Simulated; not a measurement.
**H2ClO (doublet): RPA-PBE over a scan of the distance O1–H3 along a hydrogen transfer, cc-pVDZ**

How well do these functionals follow the top wave-function level for H2ClO (doublet) over a scan of the distance O1–H3 along a hydrogen transfer?

Method: cc-pVDZ, all electrons in the functionals, frozen cores in the correlation of double hybrids and RPA; program: unnamed code, Gaussian basis.

The runs, in order: RPA-PBE, at 0.892 Å; 0.960 Å; 1.048 Å; 1.137 Å; 1.226 Å; 1.315 Å; 1.403 Å; 1.492 Å; 1.581 Å.

11 further runs of the same task are left out: 3 for a known fault of the program, 1 for a mislabelled method, 7 that didn't finish.

**1. What is computed**

The geometry derives from fragments relaxed apart (PBE0/def2-TZVP) and kept rigid, so it is no stationary point. A hydrogen atom is moved between rigid fragments.

4 atoms, charge 0, spin multiplicity 2.

Atoms are counted from 1 here; the program's logs count them from 0.

Bond lengths: O1–H2 0.960 Å, O1–H3 0.960 Å. Angles: H2–O1–H3 105.1°.

As a file:

```
O    -0.91031   -0.23164    0.00000
H    -1.15961    0.69493    0.00000
H     0.04922   -0.23164    0.00000
Cl    2.02069   -0.23164    0.00000
```

No dispersion term is added.

The geometry shown and the zero of energy belong to the point 0.960 Å. The yardstick, UCCSDT(Q), and other wave-function levels (R restricted, U unrestricted, valence and pair active spaces) come from earlier runs.

**2. RPA-PBE, 0.892 Å**

in.yaml

```yaml
crystal:
  periodic: [false, false, false]
  atoms:
    - {symbol: O, position_ang: [-0.893423, -0.231644, 0.000000]}
    - {symbol: H, position_ang: [-1.142732, 0.694932, 0.000000]}
    - {symbol: H, position_ang: [-0.001423, -0.231644, 0.000000]}
    - {symbol: Cl, position_ang: [2.037577, -0.231644, 0.000000]}
basis:
  gaussian: {orbitals: cc-pVDZ}
magnetization: {spin_polarized: true, initial_magnetization: 1}
hamiltonian: {xc: {name: PBE}}
correlation: {method: rpa, electrons: outside_noble_gas}
```

Launch:

```bash
dft run in.yaml --threads 1 --pin off --events-out ev --progress --plain --max-ram 2393MiB
```

Standard output:

```text
Functional definition: PBE
  name "PBE"
  cite "Perdew, Burke & Ernzerhof, Phys. Rev. Lett. 77, 3865 (1996) doi:10.1103/PhysRevLett.77.3865"
  parent pbe
  parameter kappa = 0.804
  parameter beta = 0.06672455060314922
  exchange = pbe_x(kappa = kappa, mu = beta*pi^2/3)
  correlation = pbe_c(beta = beta)
409 factors; integrals over basis functions are off by at most 1.6e-3 eV
mean field evaluation 1: about -14587.7571 eV, gradient 3.9e1 eV
mean field evaluation 2: about -14587.7549 eV, gradient 3.9e1 eV
mean field evaluation 4: about -14591.8942 eV, gradient 1.3e1 eV
mean field evaluation 8: about -14593.0072 eV, gradient 3.5e0 eV
mean field evaluation 16: about -14593.0944 eV, gradient 1.0e-5 eV
mean field evaluation 32: about -14592.3241 eV, gradient 8.8e0 eV
mean field evaluation 64: about -14593.0234 eV, gradient 1.3e0 eV
mean field evaluation 96: about -14592.8368 eV, gradient 6.3e-2 eV
mean field evaluation 128: about -14593.0591 eV, gradient 2.2e0 eV
mean field evaluation 160: about -14593.0921 eV, gradient 2.3e-1 eV
mean field -14593.09438464 eV, -536.2863270810 hartree, gradient 2.2e-6 eV, S^2 0.751138; 11 other end points of the search recorded, 0 dependent functions left out
6 core orbitals not correlated: weight in the atoms' cores, before any rotation towards them, 1.000 or more for the frozen orbitals, at most 0.000 for the correlated occupied ones
reference -14569.72322075 eV, -535.4274526493 hartree; 8, 7 occupied and 28, 29 virtual orbitals, 409 factors
Total energy: -14584.94579093 eV, -535.9868717852 hartree
```

Run time: 7.5 s. Hardware: 1 thread of Arm Neoverse V2, shared host.

From the report: ⟨S²⟩ of the determinant 0.751 (pure doublet: 0.75).

**3. RPA-PBE, 0.960 Å**

in.yaml

```yaml
crystal:
  periodic: [false, false, false]
  atoms:
    - {symbol: O, position_ang: [-0.910305, -0.231644, 0.000000]}
    - {symbol: H, position_ang: [-1.159614, 0.694932, 0.000000]}
    - {symbol: H, position_ang: [0.049224, -0.231644, 0.000000]}
    - {symbol: Cl, position_ang: [2.020695, -0.231644, 0.000000]}
basis:
  gaussian: {orbitals: cc-pVDZ}
magnetization: {spin_polarized: true, initial_magnetization: 1}
hamiltonian: {xc: {name: PBE}}
correlation: {method: rpa, electrons: outside_noble_gas}
```

Launched as before.

Standard output:

```text
Functional definition: PBE
  name "PBE"
  cite "Perdew, Burke & Ernzerhof, Phys. Rev. Lett. 77, 3865 (1996) doi:10.1103/PhysRevLett.77.3865"
  parent pbe
  parameter kappa = 0.804
  parameter beta = 0.06672455060314922
  exchange = pbe_x(kappa = kappa, mu = beta*pi^2/3)
  correlation = pbe_c(beta = beta)
410 factors; integrals over basis functions are off by at most 1.4e-3 eV
mean field evaluation 1: about -14588.0028 eV, gradient 3.8e1 eV
mean field evaluation 2: about -14588.0005 eV, gradient 3.8e1 eV
mean field evaluation 4: about -14592.1072 eV, gradient 1.3e1 eV
mean field evaluation 8: about -14593.2953 eV, gradient 2.8e0 eV
mean field evaluation 16: about -14593.3491 eV, gradient 2.0e-5 eV
mean field evaluation 32: about -14592.9886 eV, gradient 1.0e0 eV
mean field evaluation 64: about -14593.3265 eV, gradient 4.5e-1 eV
mean field evaluation 96: about -14593.3478 eV, gradient 1.6e-1 eV
mean field evaluation 128: about -14593.3487 eV, gradient 2.4e-1 eV
mean field evaluation 160: about -14593.3397 eV, gradient 3.5e-1 eV
mean field -14593.34913984 eV, -536.2956891619 hartree, gradient 1.4e-6 eV, S^2 0.751115; 12 other end points of the search recorded, 0 dependent functions left out
6 core orbitals not correlated: weight in the atoms' cores, before any rotation towards them, 1.000 or more for the frozen orbitals, at most 0.000 for the correlated occupied ones
reference -14569.67959234 eV, -535.4258493350 hartree; 8, 7 occupied and 28, 29 virtual orbitals, 410 factors
Total energy: -14585.17195969 eV, -535.9951833341 hartree
```

Wall time 7 s (1 thread of Arm Neoverse V2, shared host).

From the report: ⟨S²⟩ of the determinant 0.751 (pure doublet: 0.75).

**4. RPA-PBE, 1.048 Å**

in.yaml

```yaml
crystal:
  periodic: [false, false, false]
  atoms:
    - {symbol: O, position_ang: [-0.932423, -0.231644, 0.000000]}
    - {symbol: H, position_ang: [-1.181732, 0.694932, 0.000000]}
    - {symbol: H, position_ang: [0.115577, -0.231644, 0.000000]}
    - {symbol: Cl, position_ang: [1.998577, -0.231644, 0.000000]}
basis:
  gaussian: {orbitals: cc-pVDZ}
magnetization: {spin_polarized: true, initial_magnetization: 1}
hamiltonian: {xc: {name: PBE}}
correlation: {method: rpa, electrons: outside_noble_gas}
```

The command is unchanged.

Standard output:

```text
Functional definition: PBE
  name "PBE"
  cite "Perdew, Burke & Ernzerhof, Phys. Rev. Lett. 77, 3865 (1996) doi:10.1103/PhysRevLett.77.3865"
  parent pbe
  parameter kappa = 0.804
  parameter beta = 0.06672455060314922
  exchange = pbe_x(kappa = kappa, mu = beta*pi^2/3)
  correlation = pbe_c(beta = beta)
410 factors; integrals over basis functions are off by at most 1.6e-3 eV
mean field evaluation 1: about -14587.7205 eV, gradient 3.8e1 eV
mean field evaluation 2: about -14587.7182 eV, gradient 3.8e1 eV
mean field evaluation 4: about -14592.1245 eV, gradient 1.2e1 eV
mean field evaluation 8: about -14593.3144 eV, gradient 2.7e0 eV
mean field evaluation 16: about -14593.3617 eV, gradient 2.7e-3 eV
mean field evaluation 32: about -14593.0429 eV, gradient 7.7e-4 eV
mean field evaluation 64: about -14593.1012 eV, gradient 2.1e-6 eV
mean field evaluation 96: about -14593.3448 eV, gradient 1.9e-1 eV
mean field evaluation 128: about -14593.3591 eV, gradient 1.1e-1 eV
mean field evaluation 160: about -14593.3471 eV, gradient 2.4e-1 eV
mean field -14593.36165873 eV, -536.2961492227 hartree, gradient 1.1e-6 eV, S^2 0.751098; 12 other end points of the search recorded, 0 dependent functions left out
6 core orbitals not correlated: weight in the atoms' cores, before any rotation towards them, 1.000 or more for the frozen orbitals, at most 0.000 for the correlated occupied ones
reference -14569.28047625 eV, -535.4111820893 hartree; 8, 7 occupied and 28, 29 virtual orbitals, 410 factors
Total energy: -14585.13295095 eV, -535.9937497891 hartree
```

Run time: 7.5 s. Hardware: 1 thread of Arm Neoverse V2, shared host.

From the report: ⟨S²⟩ of the determinant 0.751 (pure doublet: 0.75).

From 0.960 Å: +3.8 kJ/mol.

**5. RPA-PBE, 1.137 Å**

in.yaml

```yaml
crystal:
  periodic: [false, false, false]
  atoms:
    - {symbol: O, position_ang: [-0.954673, -0.231644, 0.000000]}
    - {symbol: H, position_ang: [-1.203982, 0.694932, 0.000000]}
    - {symbol: H, position_ang: [0.182327, -0.231644, 0.000000]}
    - {symbol: Cl, position_ang: [1.976327, -0.231644, 0.000000]}
basis:
  gaussian: {orbitals: cc-pVDZ}
magnetization: {spin_polarized: true, initial_magnetization: 1}
hamiltonian: {xc: {name: PBE}}
correlation: {method: rpa, electrons: outside_noble_gas}
```

Same command.

Standard output:

```text
Functional definition: PBE
  name "PBE"
  cite "Perdew, Burke & Ernzerhof, Phys. Rev. Lett. 77, 3865 (1996) doi:10.1103/PhysRevLett.77.3865"
  parent pbe
  parameter kappa = 0.804
  parameter beta = 0.06672455060314922
  exchange = pbe_x(kappa = kappa, mu = beta*pi^2/3)
  correlation = pbe_c(beta = beta)
412 factors; integrals over basis functions are off by at most 1.4e-3 eV
mean field evaluation 1: about -14586.9502 eV, gradient 3.9e1 eV
mean field evaluation 2: about -14586.9482 eV, gradient 3.9e1 eV
mean field evaluation 4: about -14592.8298 eV, gradient 6.9e0 eV
mean field evaluation 8: about -14592.9381 eV, gradient 6.3e0 eV
mean field evaluation 16: about -14593.2074 eV, gradient 2.9e-4 eV
mean field evaluation 32: about -14592.9363 eV, gradient 9.8e-5 eV
mean field evaluation 64: about -14593.0591 eV, gradient 3.3e0 eV
mean field evaluation 96: about -14593.0317 eV, gradient 5.7e-1 eV
mean field evaluation 128: about -14592.8632 eV, gradient 1.8e0 eV
mean field evaluation 160: about -14593.1826 eV, gradient 8.0e-1 eV
mean field -14593.20741701 eV, -536.2904809438 hartree, gradient 1.3e-6 eV, S^2 0.751108; 11 other end points of the search recorded, 0 dependent functions left out
6 core orbitals not correlated: weight in the atoms' cores, before any rotation towards them, 1.000 or more for the frozen orbitals, at most 0.000 for the correlated occupied ones
reference -14568.74570991 eV, -535.3915297885 hartree; 8, 7 occupied and 28, 29 virtual orbitals, 412 factors
Total energy: -14584.91702063 eV, -535.9858144964 hartree
```

It took 7 s on 1 thread of Arm Neoverse V2, shared host.

From the report: ⟨S²⟩ of the determinant 0.751 (pure doublet: 0.75).

From 0.960 Å: +24.6 kJ/mol.

**6. RPA-PBE, 1.226 Å**

in.yaml

```yaml
crystal:
  periodic: [false, false, false]
  atoms:
    - {symbol: O, position_ang: [-0.976923, -0.231644, 0.000000]}
    - {symbol: H, position_ang: [-1.226232, 0.694932, 0.000000]}
    - {symbol: H, position_ang: [0.249077, -0.231644, 0.000000]}
    - {symbol: Cl, position_ang: [1.954077, -0.231644, 0.000000]}
basis:
  gaussian: {orbitals: cc-pVDZ}
magnetization: {spin_polarized: true, initial_magnetization: 1}
hamiltonian: {xc: {name: PBE}}
correlation: {method: rpa, electrons: outside_noble_gas}
```

Same command.

Standard output:

```text
Functional definition: PBE
  name "PBE"
  cite "Perdew, Burke & Ernzerhof, Phys. Rev. Lett. 77, 3865 (1996) doi:10.1103/PhysRevLett.77.3865"
  parent pbe
  parameter kappa = 0.804
  parameter beta = 0.06672455060314922
  exchange = pbe_x(kappa = kappa, mu = beta*pi^2/3)
  correlation = pbe_c(beta = beta)
414 factors; integrals over basis functions are off by at most 1.7e-3 eV
mean field evaluation 1: about -14585.8387 eV, gradient 4.0e1 eV
mean field evaluation 2: about -14585.8375 eV, gradient 4.0e1 eV
mean field evaluation 4: about -14590.7205 eV, gradient 1.9e1 eV
mean field evaluation 8: about -14593.0195 eV, gradient 7.9e-1 eV
mean field evaluation 16: about -14593.0225 eV, gradient 1.2e-6 eV
mean field evaluation 32: about -14592.7452 eV, gradient 1.8e-4 eV
mean field evaluation 64: about -14592.6723 eV, gradient 2.3e-6 eV
mean field evaluation 96: about -14592.6602 eV, gradient 1.2e0 eV
mean field evaluation 128: about -14592.7553 eV, gradient 2.8e0 eV
mean field -14593.02245702 eV, -536.2836837896 hartree, gradient 1.2e-6 eV, S^2 0.751168; 11 other end points of the search recorded, 0 dependent functions left out
6 core orbitals not correlated: weight in the atoms' cores, before any rotation towards them, 1.000 or more for the frozen orbitals, at most 0.000 for the correlated occupied ones
reference -14568.31790458 eV, -535.3758082326 hartree; 8, 7 occupied and 28, 29 virtual orbitals, 414 factors
Total energy: -14584.66900489 eV, -535.9767000861 hartree
```

It took 7 s on 1 thread of Arm Neoverse V2, shared host.

From the report: ⟨S²⟩ of the determinant 0.751 (pure doublet: 0.75).

From 0.960 Å: +48.5 kJ/mol.

(Part 1 of 2 ends here.)
